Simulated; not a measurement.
**Si(NCO)H3 (CH3NOSi): one molecule under many settings**

How do the results and run time of Si(NCO)H3 (CH3NOSi) respond when the settings are drawn wide?

The runs use an electronic-structure code, Gaussian basis; the settings change from run to run.

### 1 The relaxed structure

An earlier r2SCAN-D4 in a triple-zeta def2 set relaxation fixed the geometry.

7 atoms, charge 0, spin multiplicity 1.

Atoms are counted from 1 here; the program's logs count them from 0.

Bond lengths: Si1–N2 1.704 Å, Si1–H5 1.481 Å, Si1–H6 1.480 Å, Si1–H7 1.481 Å, N2–C3 1.194 Å, C3–O4 1.170 Å. Angles: N2–Si1–H5 109.1°, N2–Si1–H6 108.9°, N2–Si1–H7 109.1°, H5–Si1–H6 109.9°, H5–Si1–H7 109.9°, H6–Si1–H7 109.9°, Si1–N2–C3 177.1°, N2–C3–O4 179.6°.

### 2 CCSD/def2-SVPD

Set apart from the defaults: coordinates scaled by 1.25, a grid of angular degree 47.

in.yaml reads:

```yaml
crystal:
  periodic: [false, false, false]
  atoms:
    - {symbol: Si, position_ang: [-0.005000, 0.000576, -1.289444]}
    - {symbol: N, position_ang: [-0.020192, 0.043736, 0.840658]}
    - {symbol: C, position_ang: [0.004614, 0.007275, 2.332398]}
    - {symbol: O, position_ang: [0.024602, -0.020232, 3.794185]}
    - {symbol: H, position_ang: [1.748409, -0.008231, -1.882205]}
    - {symbol: H, position_ang: [-0.877652, 1.503401, -1.925250]}
    - {symbol: H, position_ang: [-0.874794, -1.526512, -1.870330]}
basis:
  gaussian: {orbitals: def2-SVPD, final_grid: {core_spheres: 20, valence_spheres: 16, degree: 47}}
hamiltonian: {xc: {name: HF}}
correlation: {method: ccsd}
scf: {omitted_lower_state_checks: [starts]}
```

Command:

```
$ dft run in.yaml --threads 4 --pin off --events-out ev --progress --plain --max-ram 3916MiB
```

The program printed, shortened:

```text
Functional definition: HF
  name "HF"
  cite "Fock, Z. Phys. 61, 126 (1930) doi:10.1007/BF01340294"
  parent pbe
[...]
1088 factors; integrals over basis functions are off by at most 1.1e-3 eV
[...]
mean field -12443.77419264 eV, -457.3002668863 hartree, gradient 3.1e-6 eV, S^2 0.000000; 0 other end points of the search recorded, 0 dependent functions left out; unrestricted orbitals would lower it
8 core orbitals not correlated: weight in the atoms' cores, before any rotation towards them, 1.000 or more for the frozen orbitals, at most 0.000 for the correlated occupied ones
reference -12443.77419264 eV, -457.3002668863 hartree; 11, 11 occupied and 92, 92 virtual orbitals, 1088 factors
second order -18.32500176 eV of doubles, -0.00000000 eV of singles
cycle   1  -16.89100299 eV  change     1.4e0 eV  update   2.5e-1
[...]
cycle  12  -18.51580584 eV  change   -6.3e-6 eV  update   1.9e-5
WARN: the results are in doubt because among natural orbitals full CI differs from the method by -0.088 eV
Total energy: -12462.28999847 eV, -457.9807102003 hartree
In doubt: among natural orbitals full CI differs from the method by -0.088 eV
Checks for a lower state left out: starts
```

Run time: 3.2 s. Hardware: 4 threads of Arm Neoverse V1, shared host.

T1 0.035 (high: a single determinant is a poor start). The log holds a warning on this run.

### 3 RPA/ANO-RCC-VTZP

Options: unrestricted orbitals, coordinates scaled by 0.96, the search for lower states set to off.

in.yaml reads:

```yaml
crystal:
  periodic: [false, false, false]
  atoms:
    - {symbol: Si, position_ang: [-0.003840, 0.000442, -0.990293]}
    - {symbol: N, position_ang: [-0.015508, 0.033589, 0.645625]}
    - {symbol: C, position_ang: [0.003544, 0.005587, 1.791282]}
    - {symbol: O, position_ang: [0.018894, -0.015538, 2.913934]}
    - {symbol: H, position_ang: [1.342778, -0.006321, -1.445533]}
    - {symbol: H, position_ang: [-0.674037, 1.154612, -1.478592]}
    - {symbol: H, position_ang: [-0.671842, -1.172362, -1.436413]}
basis:
  gaussian: {orbitals: ANO-RCC-VTZP}
magnetization: {spin_polarized: true, initial_magnetization: 0}
hamiltonian: {xc: {name: HF}}
correlation: {method: rpa}
scf: {lower_state_search: off}
```

Launched as before.

The program printed, shortened:

```text
Functional definition: HF
  name "HF"
  cite "Fock, Z. Phys. 61, 126 (1930) doi:10.1007/BF01340294"
  parent pbe
[...]
981 factors; integrals over basis functions are off by at most 1.1e-3 eV
[...]
mean field -12481.53055094 eV, -458.6877874617 hartree, gradient 1.1e-6 eV, S^2 0.000000; 0 other end points of the search recorded, 0 dependent functions left out
8 core orbitals not correlated: weight in the atoms' cores, before any rotation towards them, 1.000 or more for the frozen orbitals, at most 0.000 for the correlated occupied ones
reference -12481.53055094 eV, -458.6877874617 hartree; 11, 11 occupied and 147, 147 virtual orbitals, 981 factors
Total energy: -12503.30906044 eV, -459.4881329239 hartree
Relativity: scalar
Checks for a lower state left out: stability, starts, cluster_reference, orbital_swaps, neighbouring_geometries, increment
```

Wall time 3.4 s (4 threads of Arm Neoverse V1, shared host).

⟨S²⟩ 0.000.

### 4 B2GP-PLYP/def2-SVP

Options: charge -1, multiplicity 2, coordinates scaled by 0.92, a grid of angular degree 23, relativity set to scalar.

in.yaml reads:

```yaml
crystal:
  periodic: [false, false, false]
  atoms:
    - {symbol: Si, position_ang: [-0.003680, 0.000424, -0.949031]}
    - {symbol: N, position_ang: [-0.014862, 0.032190, 0.618724]}
    - {symbol: C, position_ang: [0.003396, 0.005355, 1.716645]}
    - {symbol: O, position_ang: [0.018107, -0.014891, 2.792520]}
    - {symbol: H, position_ang: [1.286829, -0.006058, -1.385303]}
    - {symbol: H, position_ang: [-0.645952, 1.106503, -1.416984]}
    - {symbol: H, position_ang: [-0.643848, -1.123513, -1.376563]}
basis:
  gaussian: {orbitals: def2-SVP, final_grid: {core_spheres: 8, valence_spheres: 7, degree: 23}}
total_charge: -1
magnetization: {spin_polarized: true, initial_magnetization: 1}
hamiltonian: {xc: {name: B2GP-PLYP}, pseudopotentials: {relativity: scalar}}
output: {forces: true}
```

Same command.

The program printed, shortened:

```text
Functional definition: B2GP-PLYP
  name "B2GP-PLYP"
  cite "Karton, Tarnopolsky, Lamère, Schatz & Martin, J. Phys. Chem. A 112, 12868 (2008) doi:10.1021/jp801805p"
  cite "Becke, Phys. Rev. A 38, 3098 (1988) doi:10.1103/PhysRevA.38.3098"
  cite "Lee, Yang & Parr, Phys. Rev. B 37, 785 (1988) doi:10.1103/PhysRevB.37.785"
[...]
735 factors; integrals over basis functions are off by at most 1.1e-3 eV
[...]
mean field -12490.58106482 eV, -459.0203877121 hartree, gradient 1.8e-6 eV, S^2 0.752658; 4 other end points of the search recorded, 0 dependent functions left out
8 core orbitals not correlated: weight in the atoms' cores, before any rotation towards them, 1.000 or more for the frozen orbitals, at most 0.000 for the correlated occupied ones
reference -12490.58114409 eV, -459.0203906252 hartree; 12, 11 occupied and 55, 56 virtual orbitals, 735 factors
second order -17.38673047 eV of doubles, -0.00000000 eV of singles
[...]
Total energy: -12496.84036706 eV, -459.2504128268 hartree
Relativity: scalar
Atom 0 at    -0.003680     0.000424    -0.949031 Å, force     0.049267    -0.129237    -5.477055 eV/Å
Atom 1 at    -0.014862     0.032190     0.618724 Å, force    -0.276060     0.470849    -7.017581 eV/Å
Atom 2 at     0.003396     0.005355     1.716645 Å, force    -0.001566    -0.009084    -1.582627 eV/Å
Atom 3 at     0.018107    -0.014891     2.792520 Å, force     0.226343    -0.313432    16.251132 eV/Å
Atom 4 at     1.286829    -0.006058    -1.385303 Å, force     3.378182    -0.012972    -0.707718 eV/Å
Atom 5 at    -0.645952     1.106503    -1.416984 Å, force    -1.700258     2.931447    -0.781077 eV/Å
Atom 6 at    -0.643848    -1.123513    -1.376563 Å, force    -1.675908    -2.937572    -0.685075 eV/Å
Dipole moment:    -0.002529     0.009676     0.730036 e Å
```

Run time: 2.4 s. Hardware: 4 threads of Arm Neoverse V1, shared host.

Largest force 16.256 eV/Å, ⟨S²⟩ 0.753.

### 5 RPBE/def2-mTZVPP

Options: multiplicity 3, atoms shaken by 0.03 Å.

in.yaml reads:

```yaml
crystal:
  periodic: [false, false, false]
  atoms:
    - {symbol: Si, position_ang: [0.008979, -0.025273, -1.032079]}
    - {symbol: N, position_ang: [-0.029384, -0.020694, 0.659815]}
    - {symbol: C, position_ang: [0.001882, 0.042899, 1.824788]}
    - {symbol: O, position_ang: [0.013349, -0.008489, 3.049894]}
    - {symbol: H, position_ang: [1.371535, 0.014071, -1.521157]}
    - {symbol: H, position_ang: [-0.745863, 1.229980, -1.530893]}
    - {symbol: H, position_ang: [-0.692292, -1.208161, -1.506969]}
basis:
  gaussian: {orbitals: def2-mTZVPP}
magnetization: {spin_polarized: true, initial_magnetization: 2}
hamiltonian: {xc: {name: RPBE}}
scf: {omitted_lower_state_checks: [starts]}
output: {forces: true}
```

The command is unchanged.

The program printed, shortened:

```text
Functional definition: RPBE
  name "RPBE"
  cite "Hammer, Hansen & Nørskov, Phys. Rev. B 59, 7413 (1999) doi:10.1103/PhysRevB.59.7413"
  cite "Perdew, Burke & Ernzerhof, Phys. Rev. Lett. 77, 3865 (1996) doi:10.1103/PhysRevLett.77.3865"
[...]
907 factors; their error is unknown
[...]
mean field -12495.97643931 eV, -459.2186640677 hartree, gradient 5.3e-6 eV, S^2 2.003678; 0 other end points of the search recorded, 0 dependent functions left out
[...]
reference -12495.97648186 eV, -459.2186656313 hartree; 20, 18 occupied and 89, 91 virtual orbitals, 907 factors
Total energy: -12495.97648186 eV, -459.2186656313 hartree
Atom 0 at     0.008979    -0.025273    -1.032079 Å, force     0.214974    -0.467501    -0.435916 eV/Å
Atom 1 at    -0.029384    -0.020694     0.659815 Å, force     0.247199    -1.413448    -8.112408 eV/Å
Atom 2 at     0.001882     0.042899     1.824788 Å, force    -0.985414     3.842845     7.627057 eV/Å
Atom 3 at     0.013349    -0.008489     3.049894 Å, force     0.595400    -1.751706     1.499895 eV/Å
Atom 4 at     1.371535     0.014071    -1.521157 Å, force     0.752556     0.167925    -0.287275 eV/Å
Atom 5 at    -0.745863     1.229980    -1.530893 Å, force    -0.180320     0.071096     0.283452 eV/Å
Atom 6 at    -0.692292    -1.208161    -1.506969 Å, force    -0.644395    -0.449211    -0.574804 eV/Å
Dipole moment:    -0.013424    -0.001647    -0.384399 e Å
Checks for a lower state left out: starts
```

Run time: 3 s. Hardware: 4 threads of Arm Neoverse V1, shared host.

Largest force 8.597 eV/Å, dipole 1.85 D, ⟨S²⟩ 2.004.

### 6 All runs side by side

| level | charge | multiplicity | geometry | functions | energy (eV) | time |
| --- | --- | --- | --- | --- | --- | --- |
| CCSD/def2-SVPD | 0 | 1 | scaled | 111 | -12462.290 | 3.2 s |
| RPA/ANO-RCC-VTZP | 0 | 1 | scaled | 166 | -12503.309 | 3.4 s |
| B2GP-PLYP/def2-SVP | -1 | 2 | scaled | 75 | -12496.840 | 2.4 s |
| RPBE/def2-mTZVPP | 0 | 3 | shaken | 109 | -12495.976 | 3 s |

### 7 Results

| quantity | value |
| --- | --- |
| runs | 4 |
| quickest | B2GP-PLYP/def2-SVP, 2.4 s |
| slowest | RPA/ANO-RCC-VTZP, 3.4 s |

The runs differ in state or geometry as well as level, so their energies can't be set against each other. The times lie within a factor of two.
